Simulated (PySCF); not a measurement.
# C2H2O: NMR shifts and spin-spin couplings

What NMR shifts and spin-spin couplings should C2H2O (`C=C=O`) show?

Programs: PySCF 2.14.0, with density-fitted response routines of our own. Each step states its level of theory. These are calculated values for one molecule in the gas phase, unless marked as measured. Atoms count from 0, in the outputs and in this text.

**1. Starting geometry**

5 atoms, charge 0, multiplicity 1; geometry from: GFN2-xTB.

Bonds of the start (Å): C0–C1 1.29, C1–O2 1.16, C0–H3 1.07, C0–H4 1.07.

**2. NMR shieldings: PBE0/pcSseg-1**

Job settings and geometry (Å):

```
{"job": {"kind": "nmr", "xc": "PBE0", "basis": "pcSseg-1"}, "charge": 0, "multiplicity": 1}
C     -0.501155     0.015261     0.150200
C      0.730522    -0.020472    -0.226790
O      1.841199    -0.052777    -0.566428
H     -1.111105    -0.865879     0.135476
H     -0.950838     0.926720     0.490358
```

With the program's defaults for keys left out, this is: GIAO PBE0/pcSseg-1 NMR shielding, non-relativistic, gas phase.

**Question.** This job is followed by: B3LYP/pcJ-1 indirect spin-spin coupling, non-relativistic, gas phase. What will the session give for the following? 13C shifts against TMS (PBE0/pcSseg-1); 1H shifts against TMS (PBE0/pcSseg-1, means over atoms taken as alike); 17O shifts against H2O (PBE0/pcSseg-1); largest coupling of the table (B3LYP/pcJ-1).

As calculated:

```
                                                              quantity                                 value
                                13C shifts against TMS (PBE0/pcSseg-1)                        198.2, 0.4 ppm
1H shifts against TMS (PBE0/pcSseg-1, means over atoms taken as alike)                              2.26 ppm
                                17O shifts against H2O (PBE0/pcSseg-1)                             365.0 ppm
                              measured, and computed on the same scale  C1 δ 201.0, 203.7; C0 δ 9.5, 5.9 ppm
                           largest coupling of the table (B3LYP/pcJ-1)               1J(C,H) C0–H3, 183.0 Hz
```

At PBE0/pcSseg-1: The widest tensor belongs to O2: span 367 ppm, with a paramagnetic part of -430 ppm. 2 measured 13C shifts can be compared: mean absolute error 3.2 ppm, mean signed error -0.4 ppm. Vibration and temperature are missing from the calculation, so part of the miss against the measured shifts is not the functional's. In the run at B3LYP/pcJ-1, the largest coupling of the table is C0–H3 (mean over like pairs), 183.0 Hz, of which the Fermi-contact term gives 180.4 Hz.

**Sources of the measured values.**

T. W. Keal, PhD thesis, Durham 2005 reports, for the gas: 13C shift of C1 against CH4 201 ppm; 13C shift of C0 against CH4 9.5 ppm.

Wall time of the runs with 5 atoms in the input: PBE0/pcSseg-1 NMR shielding, 2.6 s; B3LYP/pcJ-1 indirect spin-spin coupling, 3.6 s. They ran on one thread (processor not recorded). Each time covers all that its run computed.
